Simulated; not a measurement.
Work function of relaxed, unreconstructed slabs of fcc Rh (eV), each level at its own lattice constant:

```json
[
 {"face": "(100)", "atoms in the slab": "8", "LDA": "5.48", "PBE": "5.07", "PBEsol": "5.21", "r²SCAN": "5.09"},
 {"face": "(110)", "atoms in the slab": "12", "LDA": "4.96", "PBE": "4.57", "PBEsol": "4.68", "r²SCAN": "4.51"},
 {"face": "(111)", "atoms in the slab": "6", "LDA": "5.53", "PBE": "5.13", "PBEsol": "?", "r²SCAN": "5.13"},
 {"face": "(211)", "atoms in the slab": "24", "LDA": "5.25", "PBE": "4.86", "PBEsol": "4.98", "r²SCAN": "4.84"}
]
```

Task: Estimate the withheld value from the difference of PBEsol and PBE on the other faces.

Result: Differences: (100) 0.14, (110) 0.11, (211) 0.12; mean 0.12. For the (111) face: 5.13 + (0.12) = 5.25 eV. The run gives 5.28 eV.

The lowest value belongs to the (110) face at every level.

Measured: (100) 5.3 ± 0.1 eV (measured, temperature not stated, our sources range from 5.11 to 5.30; as tabulated in Patra et al. (2017), arXiv:1702.08515); (110) 4.86 ± 0.2 eV (measured, temperature not stated, our sources range from 4.80 to 4.86; as tabulated in Patra et al. (2017), arXiv:1702.08515); (111) 5.46 ± 0.09 eV (measured, temperature not stated, our sources range from 5.30 to 5.46; as tabulated in Patra et al. (2017), arXiv:1702.08515).

The program's density-functional and Hartree–Fock values are scalar-relativistic unless marked +SOC, with PAW data made under PBE.

The program is a quantum-chemistry and plane-wave code.
